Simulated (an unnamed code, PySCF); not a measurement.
Species: aziridine, C2H5N, charge 0, multiplicity 1. SMILES: C1CN1
Geometry: optimised at B3LYP-D3(BJ)/def2-TZVP (unnamed code).

PBE beside other levels, property by property. Correlated levels leave the core frozen unless marked. Open shells are spin-unrestricted. Spin-orbit coupling is left out. No relativistic terms. CBS(X,Y): correlation extrapolated as X^-3; Hartree-Fock from the larger set. [CCSD(T)-MP2]/basis is that difference in the basis named. Rows marked 298 K are enthalpies with B3LYP-D3(BJ) harmonic zero-point and thermal terms from PySCF. Enthalpies of formation rest on the atoms' values in the G2/97 table (older ones for B and Si), with no core term in the frozen-core levels. The coupled-cluster column (unnamed code) is a level with limits of its own: RI-MP2/CBS(cc-pVTZ,cc-pVQZ)+[CCSD(T)-MP2]/cc-pVTZ.

```tsv
property	PBE/def2-TZVPD (unnamed code)	SVWN5/def2-TZVPD (unnamed code)	r2SCAN/def2-TZVPD (unnamed code)	CCSD(T)/cc-pVTZ (unnamed code)	coupled cluster	measured
enthalpy of formation at 298 K by atomisation (kcal/mol)	11.4	-79.6	32.0	51.6	31.5	30.2
H-N bond dissociation enthalpy, 298 K, to C1C[N]1 + H atom (kcal/mol)	88.5	102.5	86.7	92.0	94.6	-
C-H bond dissociation enthalpy, 298 K, to [CH]1CN1 + H atom (kcal/mol)	98.9	109.4	98.9	104.2	105.7	-
```

Measured values: G2/97 table in ASE (Curtiss et al.); they hold spin-orbit effects, which all levels lack, and core correlation, which the frozen-core levels lack. This is an older compilation, not checked against later work.

As the rows show:
- enthalpy of formation at 298 K by atomisation: PBE lies 18.8 kcal/mol below the measured value.
- H-N bond dissociation enthalpy, 298 K, to C1C[N]1 + H atom: PBE lies 6.1 kcal/mol below coupled cluster.
- C-H bond dissociation enthalpy, 298 K, to [CH]1CN1 + H atom: PBE lies 6.8 kcal/mol below coupled cluster.
